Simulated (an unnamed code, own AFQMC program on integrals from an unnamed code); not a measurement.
# Al2B+ (singlet): quantum Monte Carlo beside coupled cluster, cc-pVDZ

How near does AFQMC come to the top of the ladder for Al2B+ (singlet)?

Program: unnamed code, Gaussian basis, and an in-house AFQMC program on its integrals; all values are calculated. Level of theory: cc-pVDZ, frozen cores. These are calculated values, not measurements.

To be run: PBE (unrestricted); r2SCAN (unrestricted); PBE0 (unrestricted); B3LYP (unrestricted); wB97M-V (unrestricted); B2PLYP (unrestricted); CCSD(T) on RHF; CCSDT(Q) on RHF; Phaseless AFQMC, CISD trial on RHF; Phaseless AFQMC, single-determinant trial on RHF; Free-projection AFQMC, CISD trial on RHF; UHF; CCSD(T) on UHF; CCSDT(Q) on UHF; Phaseless AFQMC, CISD trial on UHF; Phaseless AFQMC, single-determinant trial on UHF; Free-projection AFQMC, CISD trial on UHF; Phaseless AFQMC, CID trial on UHF.

2 further runs of the same task are left out: 2 that didn't finish.

### Step 1. The system

The geometry is a PBE0/def2-TZVP stationary point (not a proven minimum) of the parent state, kept for this charge and spin.

3 atoms, charge 1, spin multiplicity 1.

Atoms are counted from 1 here; the program's logs count them from 0.

Bond lengths: Al1–B2 2.081 Å, B2–Al3 2.081 Å. Angles: Al1–B2–Al3 180.0°.

Geometry (Å):

```
Al    0.0000    0.0000    2.0809
B     0.0000    0.0000    0.0000
Al    0.0000    0.0000   -2.0809
```

### Step 2. PBE (unrestricted)

in.yaml reads:

```yaml
crystal:
  periodic: [false, false, false]
  atoms:
    - {symbol: Al, position_ang: [0.000000, 0.000000, 2.080901]}
    - {symbol: B, position_ang: [0.000000, 0.000000, 0.000000]}
    - {symbol: Al, position_ang: [0.000000, 0.000000, -2.080901]}
basis:
  gaussian: {orbitals: cc-pVDZ}
total_charge: 1
magnetization: {spin_polarized: true, initial_magnetization: 0}
hamiltonian: {xc: {name: PBE}}
output: {orbitals: {seedname: orbitals}}
```

Launch:

```console
$ dft run in.yaml --threads 1 --pin off --events-out ev --progress --plain --max-ram 1843MiB
```

Log:

```text
Functional definition: PBE
  name "PBE"
  cite "Perdew, Burke & Ernzerhof, Phys. Rev. Lett. 77, 3865 (1996) doi:10.1103/PhysRevLett.77.3865"
  parent pbe
  parameter kappa = 0.804
  parameter beta = 0.06672455060314922
  exchange = pbe_x(kappa = kappa, mu = beta*pi^2/3)
  correlation = pbe_c(beta = beta)
660 factors; their error is unknown
mean field evaluation 1: about -13805.5763 eV, gradient 6.8e1 eV
mean field evaluation 2: about -13756.5135 eV, gradient 5.0e1 eV
mean field evaluation 4: about -13784.8696 eV, gradient 8.2e1 eV
mean field evaluation 8: about -13845.5785 eV, gradient 5.3e-2 eV
mean field evaluation 16: about -13849.4633 eV, gradient 6.0e-4 eV
mean field evaluation 32: about -13849.2170 eV, gradient 8.4e0 eV
mean field evaluation 64: about -13845.5785 eV, gradient 5.3e-2 eV
mean field evaluation 96: about -13847.9117 eV, gradient 2.7e-5 eV
mean field evaluation 128: about -13849.7562 eV, gradient 5.9e-1 eV
mean field evaluation 160: about -13850.0203 eV, gradient 8.6e-1 eV
mean field evaluation 192: about -13849.6447 eV, gradient 6.2e0 eV
mean field evaluation 224: about -13849.6772 eV, gradient 1.2e0 eV
mean field -13850.14876842 eV, -508.9835792713 hartree, gradient 4.6e-6 eV, S^2 1.005386; 20 other end points of the search recorded, 0 dependent functions left out
reference -13850.14880416 eV, -508.9835805848 hartree; 15, 15 occupied and 35, 35 virtual orbitals, 660 factors
Total energy: -13850.14880416 eV, -508.9835805848 hartree
```

Wall time 20 s (1 thread of Arm Neoverse V1, shared host); peak memory 0.28 GiB.

From the report: ⟨S²⟩ of the determinant 1.005 (pure singlet: 0.00). The determinant is far from a pure spin state, so its energy mixes those of several spin states (harmless only where they are near-degenerate, as at dissociation).

### Step 3. r2SCAN (unrestricted)

Edit in.yaml of step 2 so:

```diff
@@ -10,3 +10,2 @@
 magnetization: {spin_polarized: true, initial_magnetization: 0}
-hamiltonian: {xc: {name: PBE}}
-output: {orbitals: {seedname: orbitals}}
+hamiltonian: {xc: {name: r2SCAN}}
```

The command is unchanged.

Log, cut to the lines that bear on the results:

```text
Functional definition: r2SCAN
  name "r2SCAN"
  cite "Furness, Kaplan, Ning, Perdew & Sun, J. Phys. Chem. Lett. 11, 8208 (2020) doi:10.1021/acs.jpclett.0c02405"
  cite "Furness, Kaplan, Ning, Perdew & Sun, J. Phys. Chem. Lett. 11, 9248 (2020) doi:10.1021/acs.jpclett.0c03077"
  parent r2scan
[...]
660 factors; their error is unknown
[...]
mean field -13856.55785158 eV, -509.2191087332 hartree, gradient 1.6e-5 eV, S^2 1.565508; 21 other end points of the search recorded, 0 dependent functions left out
reference -13856.55786715 eV, -509.2191093054 hartree; 15, 15 occupied and 35, 35 virtual orbitals, 660 factors
Total energy: -13856.55786715 eV, -509.2191093054 hartree
```

It took 53 s on 1 thread of Arm Neoverse V1, shared host; peak memory 0.28 GiB.

From the report: ⟨S²⟩ of the determinant 1.566 (pure singlet: 0.00). The determinant is far from a pure spin state, so its energy mixes those of several spin states (harmless only where they are near-degenerate, as at dissociation).

### Step 4. PBE0 (unrestricted)

Edit in.yaml of step 3 so:

```diff
@@ -10,2 +10,3 @@
 magnetization: {spin_polarized: true, initial_magnetization: 0}
-hamiltonian: {xc: {name: r2SCAN}}
+hamiltonian: {xc: {name: PBE0}}
+output: {orbitals: {seedname: orbitals}}
```

The command is unchanged.

Log, cut to the lines that bear on the results:

```text
Functional definition: PBE0
  name "PBE0"
  cite "Adamo & Barone, J. Chem. Phys. 110, 6158 (1999) doi:10.1063/1.478522"
  cite "Perdew, Burke & Ernzerhof, Phys. Rev. Lett. 77, 3865 (1996) doi:10.1103/PhysRevLett.77.3865"
  parent pbe
[...]
497 factors; integrals over basis functions are off by at most 8.2e-4 eV
[...]
mean field -13851.26839761 eV, -509.0247248852 hartree, gradient 5.2e-6 eV, S^2 1.533900; 20 other end points of the search recorded, 0 dependent functions left out
reference -13851.26842571 eV, -509.0247259181 hartree; 15, 15 occupied and 35, 35 virtual orbitals, 497 factors
Total energy: -13851.26842571 eV, -509.0247259181 hartree
```

It took 24 s on 1 thread of Arm Neoverse V1, shared host; peak memory 0.28 GiB.

From the report: ⟨S²⟩ of the determinant 1.534 (pure singlet: 0.00). The determinant is far from a pure spin state, so its energy mixes those of several spin states (harmless only where they are near-degenerate, as at dissociation).

### Step 5. B3LYP (unrestricted)

Edit in.yaml of step 4 so:

```diff
@@ -10,3 +10,2 @@
 magnetization: {spin_polarized: true, initial_magnetization: 0}
-hamiltonian: {xc: {name: PBE0}}
-output: {orbitals: {seedname: orbitals}}
+hamiltonian: {xc: {name: B3LYP}}
```

Launched as before.

Log, cut to the lines that bear on the results:

```text
Functional definition: B3LYP
  name "B3LYP"
  cite "Stephens, Devlin, Chabalowski & Frisch, J. Phys. Chem. 98, 11623 (1994) doi:10.1021/j100096a001"
  cite "Becke, Phys. Rev. A 38, 3098 (1988) doi:10.1103/PhysRevA.38.3098"
  cite "Lee, Yang & Parr, Phys. Rev. B 37, 785 (1988) doi:10.1103/PhysRevB.37.785"
  cite "Vosko, Wilk & Nusair, Can. J. Phys. 58, 1200 (1980) doi:10.1139/p80-159"
[...]
497 factors; integrals over basis functions are off by at most 8.2e-4 eV
[...]
mean field -13859.58315666 eV, -509.3302866445 hartree, gradient 3.2e-6 eV, S^2 1.287391; 23 other end points of the search recorded, 0 dependent functions left out
reference -13859.58337113 eV, -509.3302945261 hartree; 15, 15 occupied and 35, 35 virtual orbitals, 497 factors
Total energy: -13859.58337113 eV, -509.3302945261 hartree
```

Wall time 29 s (1 thread of Arm Neoverse V1, shared host); peak memory 0.28 GiB.

From the report: ⟨S²⟩ of the determinant 1.287 (pure singlet: 0.00). The determinant is far from a pure spin state, so its energy mixes those of several spin states (harmless only where they are near-degenerate, as at dissociation).

### Step 6. wB97M-V (unrestricted)

Edit in.yaml of step 5 so:

```diff
@@ -10,2 +10,3 @@
 magnetization: {spin_polarized: true, initial_magnetization: 0}
-hamiltonian: {xc: {name: B3LYP}}
+hamiltonian: {xc: {name: wB97M-V}}
+output: {orbitals: {seedname: orbitals}}
```

The command is unchanged.

Log, cut to the lines that bear on the results:

```text
Functional definition: wB97M-V
  name "wB97M-V"
  cite "Mardirossian & Head-Gordon, J. Chem. Phys. 144, 214110 (2016) doi:10.1063/1.4952647"
  cite "Becke, J. Chem. Phys. 107, 8554 (1997) doi:10.1063/1.475007"
  cite "Vydrov & Van Voorhis, J. Chem. Phys. 133, 244103 (2010) doi:10.1063/1.3521275"
  # Of w^i u^j: cxij and so on, Table III.
[...]
  gx(w, u) = 1 - cx + cx01*u + cx10*w
  gss(w, u) = css00 + css04*u^4 + css10*w + css20*w^2 + css43*w^4*u^3
  gos(w, u) = cos00 + cos10*w + (cos20 + cos21*u)*w^2 + (cos60 + cos61*u)*w^6
[...]
      + integral(e_c_pw_mod_opposite_spin*gos(b97_w_opposite, b97_u_opposite)) + vv10(b, c)
497 factors; integrals over basis functions are off by at most 8.2e-4 eV
177 factors; integrals over basis functions are off by at most 1.9e-5 eV
[...]
mean field -13857.15579669 eV, -509.2410828110 hartree, gradient 1.6e-6 eV, S^2 1.013568; 10 other end points of the search recorded, 0 dependent functions left out
reference -13857.15583592 eV, -509.2410842524 hartree; 15, 15 occupied and 35, 35 virtual orbitals, 497 factors
Total energy: -13857.15583592 eV, -509.2410842524 hartree
```

It took 52 s on 1 thread of Arm Neoverse V1, shared host; peak memory 0.28 GiB.

From the report: ⟨S²⟩ of the determinant 1.014 (pure singlet: 0.00). The determinant is far from a pure spin state, so its energy mixes those of several spin states (harmless only where they are near-degenerate, as at dissociation).

### Step 7. B2PLYP (unrestricted)

Edit in.yaml of step 6 so:

```diff
@@ -10,3 +10,3 @@
 magnetization: {spin_polarized: true, initial_magnetization: 0}
-hamiltonian: {xc: {name: wB97M-V}}
-output: {orbitals: {seedname: orbitals}}
+hamiltonian: {xc: {name: B2PLYP}}
+correlation: {electrons: outside_noble_gas}
```

Same command.

Log, cut to the lines that bear on the results:

```text
Functional definition: B2PLYP
  name "B2PLYP"
  cite "Grimme, J. Chem. Phys. 124, 034108 (2006) doi:10.1063/1.2148954"
  cite "Becke, Phys. Rev. A 38, 3098 (1988) doi:10.1103/PhysRevA.38.3098"
  cite "Lee, Yang & Parr, Phys. Rev. B 37, 785 (1988) doi:10.1103/PhysRevB.37.785"
[...]
497 factors; integrals over basis functions are off by at most 8.2e-4 eV
[...]
mean field -13849.91332544 eV, -508.9749269016 hartree, gradient 5.0e-6 eV, S^2 1.720288; 19 other end points of the search recorded, 0 dependent functions left out
11 core orbitals not correlated: weight in the atoms' cores, before any rotation towards them, 1.000 or more for the frozen orbitals, at most 0.000 for the correlated occupied ones
reference -13849.91345976 eV, -508.9749318377 hartree; 4, 4 occupied and 35, 35 virtual orbitals, 497 factors
second order -4.46797849 eV of doubles, -0.00000000 eV of singles
Total energy: -13851.11981395 eV, -509.0192645366 hartree
```

Wall time 27 s (1 thread of Arm Neoverse V1, shared host); peak memory 0.28 GiB.

From the report: ⟨S²⟩ of the determinant 1.720 (pure singlet: 0.00). The determinant is far from a pure spin state, so its energy mixes those of several spin states (harmless only where they are near-degenerate, as at dissociation).

### Step 8. CCSD(T) on RHF

Edit in.yaml of step 7 so:

```diff
@@ -9,4 +9,3 @@
 total_charge: 1
-magnetization: {spin_polarized: true, initial_magnetization: 0}
-hamiltonian: {xc: {name: B2PLYP}}
-correlation: {electrons: outside_noble_gas}
+magnetization: {spin_polarized: false}
+correlation: {method: ccsd_t, electrons: outside_noble_gas, hamiltonian_folder: ham}
```

The command is unchanged.

Log, cut to the lines that bear on the results:

```text
Functional definition: HF
  name "HF"
  cite "Fock, Z. Phys. 61, 126 (1930) doi:10.1007/BF01340294"
  parent pbe
[...]
497 factors; integrals over basis functions are off by at most 8.2e-4 eV
[...]
mean field -13826.19311557 eV, -508.1032252668 hartree, gradient 2.6e-6 eV, S^2 0.000000; 16 other end points of the search recorded, 0 dependent functions left out; unrestricted orbitals would lower it
determinant -13826.19311557 eV, -508.1032252668 hartree, with singles and doubles -13831.19420491 eV, -508.2870119104 hartree
determinant -13826.05875744 eV, -508.0982876965 hartree, with singles and doubles -13830.80115959 eV, -508.2725677613 hartree
determinant -13825.62454248 eV, -508.0823305914 hartree, with singles and doubles -13831.25990218 eV, -508.2894262403 hartree
determinant -13820.66227296 eV, -507.8999705500 hartree, with singles and doubles -13826.75928055 eV, -508.1240314462 hartree
determinant -13826.19311557 eV, -508.1032252668 hartree, with singles and doubles -13831.29441190 eV, -508.2906944492 hartree
determinant -13826.05875744 eV, -508.0982876965 hartree, with singles and doubles -13830.81568632 eV, -508.2731016087 hartree
determinant -13825.62454248 eV, -508.0823305914 hartree, with singles and doubles -13831.26139118 eV, -508.2894809600 hartree
[...]
unrestricted determinant -13827.62698995 eV, -508.1559191783 hartree, S^2 1.9453
11 core orbitals not correlated: weight in the atoms' cores, before any rotation towards them, 1.000 or more for the frozen orbitals, at most 0.000 for the correlated occupied ones
reference -13825.62454248 eV, -508.0823305914 hartree; 4, 4 occupied and 35, 35 virtual orbitals, 497 factors
second order -4.62152432 eV of doubles, -0.00000000 eV of singles
cycle   1  -5.63684985 eV  change   -1.2e-6 eV  update   3.0e-6
perturbative correction -0.45460198 eV, -0.0167063145 hartree
Total energy: -13831.71599431 eV, -508.3061873171 hartree
```

It took 7.5 s on 1 thread of Arm Neoverse V1, shared host; peak memory 0.28 GiB.

From the report: correlation -6.0915 eV; T1 0.044; largest double amplitude 0.27.

This run also writes the integrals to the folder ham.

### Step 9. CCSDT(Q) on RHF

Edit in.yaml of step 8 so:

```diff
@@ -10,2 +10,2 @@
 magnetization: {spin_polarized: false}
-correlation: {method: ccsd_t, electrons: outside_noble_gas, hamiltonian_folder: ham}
+correlation: {method: ccsdt_q, electrons: outside_noble_gas}
```

The command is unchanged.

Log, cut to the lines that bear on the results:

```text
Functional definition: HF
  name "HF"
  cite "Fock, Z. Phys. 61, 126 (1930) doi:10.1007/BF01340294"
  parent pbe
[...]
905 factors; integrals over basis functions are off by at most 1.3e-7 eV
[...]
mean field -13826.19314206 eV, -508.1032262404 hartree, gradient 2.1e-6 eV, S^2 0.000000; 16 other end points of the search recorded, 0 dependent functions left out; unrestricted orbitals would lower it
[...]
determinant -13826.19314206 eV, -508.1032262404 hartree, with singles and doubles -13831.19424096 eV, -508.2870132351 hartree
determinant -13826.05878540 eV, -508.0982887244 hartree, with singles and doubles -13830.80120815 eV, -508.2725695458 hartree
determinant -13825.62456664 eV, -508.0823314793 hartree, with singles and doubles -13831.25993571 eV, -508.2894274726 hartree
determinant -13820.66231181 eV, -507.8999719777 hartree, with singles and doubles -13826.75930425 eV, -508.1240323171 hartree
determinant -13826.19314206 eV, -508.1032262404 hartree, with singles and doubles -13831.29444810 eV, -508.2906957797 hartree
determinant -13826.05878540 eV, -508.0982887244 hartree, with singles and doubles -13830.81573280 eV, -508.2731033166 hartree
determinant -13825.62456664 eV, -508.0823314793 hartree, with singles and doubles -13831.26142495 eV, -508.2894822013 hartree
[...]
unrestricted determinant -13827.62702096 eV, -508.1559203181 hartree, S^2 1.9453
11 core orbitals not correlated: weight in the atoms' cores, before any rotation towards them, 1.000 or more for the frozen orbitals, at most 0.000 for the correlated occupied ones
reference -13825.62456664 eV, -508.0823314793 hartree; 4, 4 occupied and 35, 35 virtual orbitals, 905 factors
second order -4.62156034 eV of doubles, -0.00000000 eV of singles
cycle   1  -5.12802928 eV  change   -5.1e-1 eV  update   1.5e-1
[...]
cycle  33  -6.17225235 eV  change   -1.7e-7 eV  update   1.5e-7
perturbative correction -0.10610573 eV, -0.0038993135 hartree
Total energy: -13831.90292472 eV, -508.3130568829 hartree
```

Run time: 17 s. Hardware: 1 thread of Arm Neoverse V1, shared host; peak memory 0.28 GiB.

From the report: correlation -6.2784 eV; T1 0.048; largest double amplitude 0.38.

### Step 10. Phaseless AFQMC, CISD trial on RHF

It reads the integrals that the CCSD(T) run on this determinant wrote.

Launch:

```console
$ afqmc ham --method phaseless --trial cisd --walkers 60 --populations 1 --least-time 40 --time-step 0.005 --steps-per-block 50 --equilibration-blocks 28 --max-blocks 300 --target-error 0.00034 --factor-cut 1e-05 --seed 2955 --release-times 0.24,0.51,0.99,1.62,2.4 --release-step 0.03 --release-every 4 --taylor-order 6
```

Log:

```text
orbitals 39  electrons 4 4  factors 280 of 497
reference energy -508.08233059 Eh
CCSD correlation -0.20715027 Eh in 16 cycles, weight of the determinant in the CISD state 0.7461
energy of the start -508.289481 Eh
 block  time / (1/Eh)  mean weight  energy / Eh
     1     0.250  0.9998  -508.286415
     2     0.500  0.9980  -508.286958
     3     0.750  1.0007  -508.287646
     4     1.000  1.0007  -508.293214
     5     1.250  0.9998  -508.295045
     6     1.500  1.0001  -508.294263
     7     1.750  1.0014  -508.294301
     8     2.000  0.9997  -508.295445
     9     2.250  0.9995  -508.301580
    10     2.500  1.0000  -508.300823
    17     4.250  1.0004  -508.309215
    25     6.250  1.0009  -508.307080
    33     8.250  0.9989  -508.300918
    41    10.250  1.0013  -508.306592
    49    12.250  1.0000  -508.311289
    57    14.250  0.9989  -508.308903
    65    16.250  1.0000  -508.301140
    73    18.250  0.9973  -508.302998
    81    20.250  0.9999  -508.296180
    89    22.250  1.0015  -508.306421
    97    24.250  1.0003  -508.311044
   105    26.250  1.0027  -508.305195
   113    28.250  0.9974  -508.297950
   121    30.250  1.0012  -508.307081
   129    32.250  1.0025  -508.309109
   137    34.250  0.9980  -508.323397
   145    36.250  0.9970  -508.322821
   153    38.250  0.9998  -508.297881
   161    40.250  1.0040  -508.310896
   169    42.250  0.9981  -508.313724
   177    44.250  1.0005  -508.300257
   185    46.250  1.0006  -508.306975
   193    48.250  0.9989  -508.310042
   201    50.250  1.0032  -508.319246
   209    52.250  0.9995  -508.308495
   217    54.250  1.0001  -508.292631
   225    56.250  0.9995  -508.309549
   233    58.250  1.0018  -508.299253
   241    60.250  1.0014  -508.304103
   249    62.250  1.0010  -508.312803
   257    64.250  1.0011  -508.297994
   265    66.250  1.0002  -508.312322
   273    68.250  0.9988  -508.297816
   281    70.250  1.0000  -508.299747
   289    72.250  0.9996  -508.307048
   297    74.250  0.9977  -508.313700
   305    76.250  1.0012  -508.306337
   313    78.250  1.0005  -508.315095
   321    80.250  1.0016  -508.302074
blocks merged  error / Eh  count
     1  0.000478  300
     2  0.000607  150
     4  0.000776  75
     8  0.000923  37
    16  0.000984  18
    32  0.000953  9
released: time / (1/Eh)  energy / Eh  error  mean overlap
  0.24  -508.305965  0.000880  0.9996
  0.51  -508.308167  0.000837  0.9900
  0.99  -508.310448  0.001138  0.9649
  1.62  -508.311393  0.001570  0.9464
  2.40  -508.311962  0.001799  0.9516
energy -508.306169 +/- 0.000984 Eh
```

Hardware: 1 thread of Arm Neoverse V1, shared host.

Energy -13831.7155 ± 0.0268 eV. Caveats: constraint bias not in the error; error above the target.

### Step 11. Phaseless AFQMC, single-determinant trial on RHF

It reads the integrals that the CCSD(T) run on this determinant wrote.

Launch:

```console
$ afqmc ham --method phaseless --trial hf --walkers 120 --populations 1 --least-time 40 --time-step 0.005 --steps-per-block 20 --equilibration-blocks 112 --max-blocks 600 --target-error 0.00102 --factor-cut 1e-05 --seed 1852 --taylor-order 6
```

Log:

```text
orbitals 39  electrons 4 4  factors 280 of 497
reference energy -508.08233059 Eh
CCSD correlation -0.20715027 Eh in 16 cycles, weight of the determinant in the CISD state 0.7461
energy of the start -508.082331 Eh
 block  time / (1/Eh)  mean weight  energy / Eh
     1     0.100  1.0000  -508.103425
     2     0.200  1.0005  -508.121509
     3     0.300  1.0018  -508.139605
     4     0.400  0.9996  -508.152493
     5     0.500  1.0015  -508.163287
     6     0.600  0.9997  -508.173520
     7     0.700  1.0016  -508.185256
     8     0.800  1.0010  -508.199039
     9     0.900  1.0005  -508.207267
    10     1.000  1.0000  -508.207698
    18     1.800  0.9992  -508.267119
    35     3.500  0.9989  -508.271532
    52     5.200  1.0003  -508.294924
    69     6.900  1.0007  -508.301332
    86     8.600  1.0006  -508.318146
   103    10.300  1.0003  -508.290379
   120    12.000  0.9992  -508.295877
   137    13.700  1.0004  -508.292806
   154    15.400  0.9998  -508.354022
   171    17.100  0.9983  -508.365260
   188    18.800  0.9995  -508.287808
   205    20.500  0.9998  -508.295100
   222    22.200  0.9988  -508.296749
   239    23.900  1.0004  -508.274772
   256    25.600  1.0013  -508.312350
   273    27.300  0.9998  -508.308541
   290    29.000  0.9982  -508.278476
   307    30.700  1.0000  -508.313765
   324    32.400  1.0010  -508.322777
   341    34.100  1.0000  -508.285832
   358    35.800  0.9995  -508.307402
   375    37.500  0.9990  -508.303306
   392    39.200  0.9988  -508.307020
   409    40.900  1.0008  -508.315857
   426    42.600  1.0017  -508.286119
   443    44.300  0.9983  -508.269469
   460    46.000  0.9987  -508.309373
   477    47.700  1.0000  -508.297721
   494    49.400  0.9998  -508.261859
   511    51.100  1.0007  -508.432358
   528    52.800  1.0000  -508.288248
   545    54.500  0.9994  -508.314737
   562    56.200  1.0000  -508.314973
   579    57.900  0.9995  -508.276319
   596    59.600  0.9992  -508.265277
   613    61.300  0.9968  -508.293840
   630    63.000  0.9990  -508.330948
   647    64.700  1.0015  -508.297757
   664    66.400  0.9999  -508.355906
   681    68.100  1.0012  -508.435544
   698    69.800  1.0027  -508.304690
blocks merged  error / Eh  count
     1  0.001281  600
     2  0.001655  300
     4  0.002150  150
     8  0.002742  75
    16  0.003503  37
    32  0.004341  18
    64  0.004750  9
energy -508.304372 +/- 0.004341 Eh
```

Hardware: 1 thread of Arm Neoverse V1, shared host.

Energy -13831.6666 ± 0.1181 eV. The run doesn't count as converged. Caveats: constraint bias not in the error; error above the target.

[end of part 1 of 2]
